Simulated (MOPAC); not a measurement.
Input for MOPAC: AM1 on C2H7N (SMILES CCN).

```
AM1 1SCF PRECISE CHARGE=0 THREADS=1
C2H7N

C      1.01603320 1    -0.36568458 1    -0.01270694 1
C     -0.13415243 1     0.63918999 1     0.03804062 1
N     -1.47953417 1     0.06738970 1    -0.00998932 1
H      0.97971446 1    -0.95276489 1    -0.93406140 1
H      1.98610791 1     0.13699079 1     0.02715751 1
H      0.96320408 1    -1.06072318 1     0.82931888 1
H     -0.06039657 1     1.23608130 1     0.95094646 1
H     -0.04372917 1     1.34327864 1    -0.79334107 1
H     -1.60595877 1    -0.47167695 1    -0.85975260 1
H     -1.62128853 1    -0.57208082 1     0.76438786 1
```

It printed:

```
*******************************************************************************
 **                                                                           **
 **                              MOPAC v23.2.5                                **
 **                                                                           **
 *******************************************************************************
 ** MOPAC's Digital Object Identifier: https://doi.org/10.5281/zenodo.6511958 **
 **                                                                           **
 ** Please cite the open-source release paper for use of this MOPAC version:  **
 ** J. E. Moussa and J. J. P. Stewart (2026)                                  **
 ** MOPAC: An open-source semiempirical molecular orbital program             **
 ** J. Open Source Softw., 11(119), 8025, https://doi.org/10.21105/joss.08025 **
 *******************************************************************************

                              AM1 CALCULATION RESULTS

 *******************************************************************************
 *  AM1        - The AM1 Hamiltonian to be used
 *
 *
 *
 *                 CHARGE ON SYSTEM = 0
 *
 *
 *
 *  PRECISE    - TIGHTER CRITERIA TO BE USED
 *  1SCF       - DO 1 SCF AND THEN STOP
 *  THREADS=1  - MULTI-THREADING NOT USED
 *  T=         - A TIME OF 172800.0 SECONDS REQUESTED
 *  DUMP=N     - RESTART FILE WRITTEN EVERY 7200.0 SECONDS REQUESTED
 *******************************************************************************
AM1 1SCF PRECISE CHARGE=0 THREADS=1
 C2H7N

   ATOM   CHEMICAL          X               Y               Z
  NUMBER   SYMBOL      (ANGSTROMS)     (ANGSTROMS)     (ANGSTROMS)

     1       C          1.01603320  *  -0.36568458  *  -0.01270694  *
     2       C         -0.13415243  *   0.63918999  *   0.03804062  *
     3       N         -1.47953417  *   0.06738970  *  -0.00998932  *
     4       H          0.97971446  *  -0.95276489  *  -0.93406140  *
     5       H          1.98610791  *   0.13699079  *   0.02715751  *
     6       H          0.96320408  *  -1.06072318  *   0.82931888  *
     7       H         -0.06039657  *   1.23608130  *   0.95094646  *
     8       H         -0.04372917  *   1.34327864  *  -0.79334107  *
     9       H         -1.60595877  *  -0.47167695  *  -0.85975260  *
    10       H         -1.62128853  *  -0.57208082  *   0.76438786  *



          CARTESIAN COORDINATES

    NO.       ATOM           X           Y           Z

     1         C          1.0160     -0.3657     -0.0127
     2         C         -0.1342      0.6392      0.0380
     3         N         -1.4795      0.0674     -0.0100
     4         H          0.9797     -0.9528     -0.9341
     5         H          1.9861      0.1370      0.0272
     6         H          0.9632     -1.0607      0.8293
     7         H         -0.0604      1.2361      0.9509
     8         H         -0.0437      1.3433     -0.7933
     9         H         -1.6060     -0.4717     -0.8598
    10         H         -1.6213     -0.5721      0.7644

  H: (AM1): M.J.S. DEWAR ET AL, J. AM. CHEM. SOC. 107 3902-3909 (1985)
  C: (AM1): M.J.S. DEWAR ET AL, J. AM. CHEM. SOC. 107 3902-3909 (1985)
  N: (AM1): M.J.S. DEWAR ET AL, J. AM. CHEM. SOC. 107 3902-3909 (1985)

           Empirical Formula: C2 H7 N  =    10 atoms



      MOLECULAR POINT GROUP   :   Cs


      RHF CALCULATION, NO. OF DOUBLY OCCUPIED LEVELS = 10


 -------------------------------------------------------------------------------
 AM1 1SCF PRECISE CHARGE=0 THREADS=1
 C2H7N



     1SCF WAS SPECIFIED, SO BFGS WAS NOT USED
     SCF FIELD WAS ACHIEVED


                              AM1 CALCULATION
                                                       MOPAC v23.2.5 Linux




          FINAL HEAT OF FORMATION =        -13.05438 KCAL/MOL =     -54.61954 KJ/MOL


          COSMO AREA              =         91.21 SQUARE ANGSTROMS
          COSMO VOLUME            =         73.65 CUBIC ANGSTROMS

          IONIZATION POTENTIAL    =          9.991266 EV
          HOMO LUMO ENERGIES (EV) =         -9.991  3.687
          NO. OF FILLED LEVELS    =         10
          MOLECULAR WEIGHT        =         45.0840         POINT GROUP:  Cs

          MOLECULAR DIMENSIONS (Angstroms)

            Atom       Atom       Distance
            H     9    H     5     3.74967
            H     7    H     4     3.06399
            H     6    H     8     2.74014


          SCF CALCULATIONS        =          1





   ATOM   CHEMICAL          X               Y               Z
  NUMBER   SYMBOL      (ANGSTROMS)     (ANGSTROMS)     (ANGSTROMS)

     1       C          1.01603320  *  -0.36568458  *  -0.01270694  *
     2       C         -0.13415243  *   0.63918999  *   0.03804062  *
     3       N         -1.47953417  *   0.06738970  *  -0.00998932  *
     4       H          0.97971446  *  -0.95276489  *  -0.93406140  *
     5       H          1.98610791  *   0.13699079  *   0.02715751  *
     6       H          0.96320408  *  -1.06072318  *   0.82931888  *
     7       H         -0.06039657  *   1.23608130  *   0.95094646  *
     8       H         -0.04372917  *   1.34327864  *  -0.79334107  *
     9       H         -1.60595877  *  -0.47167695  *  -0.85975260  *
    10       H         -1.62128853  *  -0.57208082  *   0.76438786  *

                             CARTESIAN COORDINATES

   1    C        1.016033200    -0.365684580    -0.012706940
   2    C       -0.134152430     0.639189990     0.038040620
   3    N       -1.479534170     0.067389700    -0.009989320
   4    H        0.979714460    -0.952764890    -0.934061400
   5    H        1.986107910     0.136990790     0.027157510
   6    H        0.963204080    -1.060723180     0.829318880
   7    H       -0.060396570     1.236081300     0.950946460
   8    H       -0.043729170     1.343278640    -0.793341070
   9    H       -1.605958770    -0.471676950    -0.859752600
  10    H       -1.621288530    -0.572080820     0.764387860


           Empirical Formula: C2 H7 N  =    10 atoms



      MOLECULAR POINT GROUP   :   Cs


                  EIGENVALUES
 -36.25332 -29.79366 -23.24237 -17.13997 -15.43402 -14.48939 -14.12767 -12.71253
 -11.80510  -9.99127   3.68742   3.95593   4.13059   4.39041   4.74348   4.92498
   5.15061   6.09562   6.10775


              NET ATOMIC CHARGES AND DIPOLE CONTRIBUTIONS

  ATOM NO.   TYPE          CHARGE      No. of ELECS.   s-Pop       p-Pop
    1          C          -0.250262        4.2503     1.22487     3.02539
    2          C          -0.090262        4.0903     1.21712     2.87314
    3          N          -0.328053        5.3281     1.61230     3.71575
    4          H           0.070496        0.9295     0.92950
    5          H           0.081742        0.9183     0.91826
    6          H           0.070503        0.9295     0.92950
    7          H           0.089632        0.9104     0.91037
    8          H           0.089621        0.9104     0.91038
    9          H           0.133290        0.8667     0.86671
   10          H           0.133293        0.8667     0.86671
 DIPOLE           X         Y         Z       TOTAL
 POINT-CHG.     0.495    -0.130    -0.003     0.512
 HYBRID         0.660    -1.010    -0.056     1.208
 SUM            1.155    -1.139    -0.060     1.623


          ATOMIC ORBITAL ELECTRON POPULATIONS

     Atom    s        px        py        pz
    1  C   1.22487   1.00073   1.00532   1.01934
    2  C   1.21712   0.86727   0.96900   1.03686
    3  N   1.61230   1.25495   1.38530   1.07550
    4  H   0.92950
    5  H   0.91826
    6  H   0.92950
    7  H   0.91037
    8  H   0.91038
    9  H   0.86671
   10  H   0.86671

 **********************
 *                    *
 * JOB ENDED NORMALLY *
 *                    *
 **********************




 == MOPAC DONE ==
```

The run finished.

Cost: roughly 0.010 core-seconds.
